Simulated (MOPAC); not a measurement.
Input for MOPAC: PM7 on ClF, a point of a bond scan (R = 4.430 Å).

```
PM7 1SCF PRECISE CHARGE=0 THREADS=1
ClF

Cl    -0.00000000 1    -0.00000000 1    -0.56801217 1
F      0.00000000 1     0.00000000 1     3.86248279 1
```

Program output:

```
*******************************************************************************
 **                                                                           **
 **                              MOPAC v23.2.5                                **
 **                                                                           **
 *******************************************************************************
 ** MOPAC's Digital Object Identifier: https://doi.org/10.5281/zenodo.6511958 **
 **                                                                           **
 ** Please cite the open-source release paper for use of this MOPAC version:  **
 ** J. E. Moussa and J. J. P. Stewart (2026)                                  **
 ** MOPAC: An open-source semiempirical molecular orbital program             **
 ** J. Open Source Softw., 11(119), 8025, https://doi.org/10.21105/joss.08025 **
 *******************************************************************************

                              PM7 CALCULATION RESULTS

 *******************************************************************************
 *  PM7        - The PM7 Hamiltonian to be used
 *
 *
 *
 *                 CHARGE ON SYSTEM = 0
 *
 *
 *
 *  PRECISE    - TIGHTER CRITERIA TO BE USED
 *  1SCF       - DO 1 SCF AND THEN STOP
 *  THREADS=1  - MULTI-THREADING NOT USED
 *  T=         - A TIME OF 172800.0 SECONDS REQUESTED
 *  DUMP=N     - RESTART FILE WRITTEN EVERY 7200.0 SECONDS REQUESTED
 *******************************************************************************
PM7 1SCF PRECISE CHARGE=0 THREADS=1
 ClF

   ATOM   CHEMICAL          X               Y               Z
  NUMBER   SYMBOL      (ANGSTROMS)     (ANGSTROMS)     (ANGSTROMS)

     1      Cl         -0.00000000  *  -0.00000000  *  -0.56801217  *
     2       F          0.00000000  *   0.00000000  *   3.86248279  *



          CARTESIAN COORDINATES

    NO.       ATOM           X           Y           Z

     1        Cl         -0.0000     -0.0000     -0.5680
     2         F          0.0000      0.0000      3.8625

 General Reference for PM7:
 "Optimization of Parameters for Semiempirical Methods VI: More Modifications to the
 NDDO Approximations and Re-optimization of Parameters", J. J. P. Stewart, J. Mol. Mod., 1:32, 19 (2013)
 https://link.springer.com/article/10.1007/s00894-012-1667-x

           Empirical Formula: Cl F  =     2 atoms



      MOLECULAR POINT GROUP   :   C*v


      RHF CALCULATION, NO. OF DOUBLY OCCUPIED LEVELS = 7


 -------------------------------------------------------------------------------
 PM7 1SCF PRECISE CHARGE=0 THREADS=1
 ClF



     1SCF WAS SPECIFIED, SO BFGS WAS NOT USED
     SCF FIELD WAS ACHIEVED


                              PM7 CALCULATION
                                                       MOPAC v23.2.5 Linux




          FINAL HEAT OF FORMATION =        113.09353 KCAL/MOL =     473.18331 KJ/MOL


          COSMO AREA              =         89.08 SQUARE ANGSTROMS
          COSMO VOLUME            =         61.88 CUBIC ANGSTROMS

          IONIZATION POTENTIAL    =          9.588197 EV
          HOMO LUMO ENERGIES (EV) =         -9.588 -6.440
          NO. OF FILLED LEVELS    =          7
          MOLECULAR WEIGHT        =         54.4514         POINT GROUP:  C*v

          MOLECULAR DIMENSIONS (Angstroms)

            Atom       Atom       Distance
            F     2   Cl     1     4.43049
            F     2   Cl     1     0.00000
           Cl     1    F     2     0.00000


          SCF CALCULATIONS        =          1





   ATOM   CHEMICAL          X               Y               Z
  NUMBER   SYMBOL      (ANGSTROMS)     (ANGSTROMS)     (ANGSTROMS)

     1      Cl         -0.00000000  *  -0.00000000  *  -0.56801217  *
     2       F          0.00000000  *   0.00000000  *   3.86248279  *

                             CARTESIAN COORDINATES

   1   Cl       -0.000000000    -0.000000000    -0.568012170
   2    F        0.000000000     0.000000000     3.862482790


           Empirical Formula: Cl F  =     2 atoms



      MOLECULAR POINT GROUP   :   C*v


                  EIGENVALUES
 -41.26213 -24.56196 -16.68925 -16.68876 -11.60921 -11.60838  -9.58820  -6.44043
  68.56232  68.69358  68.69564  69.09245  69.09315


              NET ATOMIC CHARGES AND DIPOLE CONTRIBUTIONS

  ATOM NO.   TYPE          CHARGE      No. of ELECS.   s-Pop       p-Pop       d-Pop
    1         Cl          -0.023622        7.0236     2.00000     5.02359     0.00003
    2          F           0.023622        6.9764     1.99998     4.97639
 DIPOLE           X         Y         Z       TOTAL
 POINT-CHG.     0.000     0.000     0.503     0.503
 HYBRID         0.000    -0.000    -0.001     0.001
 SUM            0.000    -0.000     0.502     0.502


          ATOMIC ORBITAL ELECTRON POPULATIONS

     Atom    s        px        py        pz      x^2-y^2     xz        z^2       yz        xy
    1 Cl   2.00000   1.99998   1.02361   2.00000   0.00000   0.00000   0.00003   0.00000   0.00000
    2  F   1.99998   1.64492   1.33149   1.99999

 **********************
 *                    *
 * JOB ENDED NORMALLY *
 *                    *
 **********************




 == MOPAC DONE ==
```

The run finished.

Cost: very roughly 0.06 core-seconds.
